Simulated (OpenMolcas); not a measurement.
**H2S (SMILES S) at HF/ANO-RCC-VDZP (DKH2)**

Aim: the vertical ionisation energy of H2S at HF/ANO-RCC-VDZP (DKH2), from 2 runs. 

The results are computed with OpenMolcas 26.06.

**Experimental background.**

From NIST CCCBDB, for the gas: vertical ionisation energy 10.5 eV; dipole moment 0.97 D.

The runs below are set against these values where they give the same quantity.

### Step 1. The molecule

H2S: 3 atoms, total charge 0, spin state singlet. SMILES: `S`. The coordinates come from a PBE0-D4/def2-TZVP relaxation.

Bond lengths: S1–H2 1.341 Å, S1–H3 1.341 Å. Angles: H2–S1–H3 92.3°.

### Step 2. A single-point energy at HF/ANO-RCC-VDZP (DKH2)

Contents of mol.xyz:

```xyz
3

S      0.495500    -0.280600     0.243900
H      0.097900     0.997700     0.162400
H     -0.593400    -0.717100    -0.406300
```

Contents of job.inp:

```
* H2S Hartree-Fock
>>> EXPORT MOLCAS_PRINT=2

&GATEWAY
  Coord = mol.xyz
  Basis = ANO-RCC-VDZP
  Group = NoSym

&SEWARD
  Relativistic = R02O02
  Expert

&SCF
  PrOrbitals = 1 1
```

On the command line:

```console
export MOLCAS_MEM=1860
pymolcas job.inp > job.log
```

Standard output:

```text
--- Start Module: gateway ---
[...]
--- Stop Module: gateway /rc=_RC_ALL_IS_WELL_ ---
--- Start Module: seward ---
[...]
 ###    WARNING:  EXPERT option is ON!                                       ###
 ###############################################################################
               SEWARD will generate:
[...]
      Basis functions           28
--- Stop Module: seward /rc=_RC_ALL_IS_WELL_ ---
[...]
--- Start Module: scf ---
[...]
       Convergence after   9 Iterations
[...]
::    Total SCF energy                               -399.7934782763
[...]
      Total spin, S                                     0.0000000000
[...]
      Total electronic charge=   18.000000
      Total            charge=   -0.000000
[...]
      Dipole Moment (debye):
      Origin of the operator (angstrom)=    0.4514   -0.2556    0.2222
                   X= -8.7339E-01               Y=  4.9463E-01               Z= -4.2991E-01           Total=  1.0919E+00
      Quadrupole Moment (debye*angstrom):
[...]
--- Stop Module: scf /rc=_RC_ALL_IS_WELL_ ---
[...]
```

Run time: 2.1 s. Hardware: 1 thread of Arm Neoverse V2, shared host; peak memory 0.38 GiB.

### Step 3. The doublet cation, same level

mol.xyz is that of step 2.

Contents of job.inp:

```
&GATEWAY
  Coord=mol.xyz
  Basis=ANO-RCC-VDZP
  Group=NoSym

&SEWARD
  Relativistic=R02O02
  Expert

&SCF
  UHF
  Charge=1
  Spin=2
  PrOrbitals=1 1
```

On the command line:

```console
export MOLCAS_MEM=1860
pymolcas job.inp > job.log
```

Standard output:

```text
--- Start Module: gateway ---
[...]
--- Stop Module: gateway /rc=_RC_ALL_IS_WELL_ ---
--- Start Module: seward ---
[...]
 ###    WARNING:  EXPERT option is ON!                                       ###
 ###############################################################################
               SEWARD will generate:
[...]
      Basis functions           28
--- Stop Module: seward /rc=_RC_ALL_IS_WELL_ ---
[...]
--- Start Module: scf ---
[...]
       Convergence after  14 Iterations
[...]
::    Total SCF energy                               -399.4551114523
[...]
      Total spin, S                                     0.5072972317
[...]
      Total electronic charge=   17.000000
      Total            charge=    1.000000
[...]
      Dipole Moment (debye):
      Origin of the operator (angstrom)=    0.4514   -0.2556    0.2222
                   X= -1.2704E+00               Y=  7.1939E-01               Z= -6.2536E-01           Total=  1.5883E+00
      Center of Charge (angstrom)
[...]
--- Stop Module: scf /rc=_RC_ALL_IS_WELL_ ---
[...]
```

It took 2.4 s on 1 thread of Arm Neoverse V2, shared host; peak memory 0.38 GiB.

### Step 4. What came out

At HF/ANO-RCC-VDZP (DKH2):

| quantity | value |
| --- | --- |
| singlet H2S: total energy | -399.79348 Eh |
| singlet H2S: dipole moment | 1.09 D |
| singlet H2S: HOMO energy | -10.42 eV |
| singlet H2S: LUMO energy | 2.15 eV |
| singlet H2S: HOMO–LUMO gap | 12.57 eV |
| doublet cation: total energy | -399.45511 Eh |
| doublet cation: HOMO energy (highest over α and β) | -21.99 eV |
| doublet cation: LUMO energy (lowest over α and β) | -8.20 eV |
| doublet cation: ⟨S²⟩ | 0.765 |
| vertical ionisation energy (to the doublet cation) | 9.207 eV |

Removing an electron at fixed nuclei costs 9.21 eV (888 kJ/mol). −ε(HOMO) before ionisation, 10.42 eV, is 1.21 eV above this ionisation energy. The measured vertical value is 10.50 eV (NIST CCCBDB): this level is 1.29 eV (12 %) too low. At HF/ANO-RCC-VDZP: Experiment gives 0.97 D for the dipole moment (NIST CCCBDB), so the computed value is 0.12 D (13 %) too high.
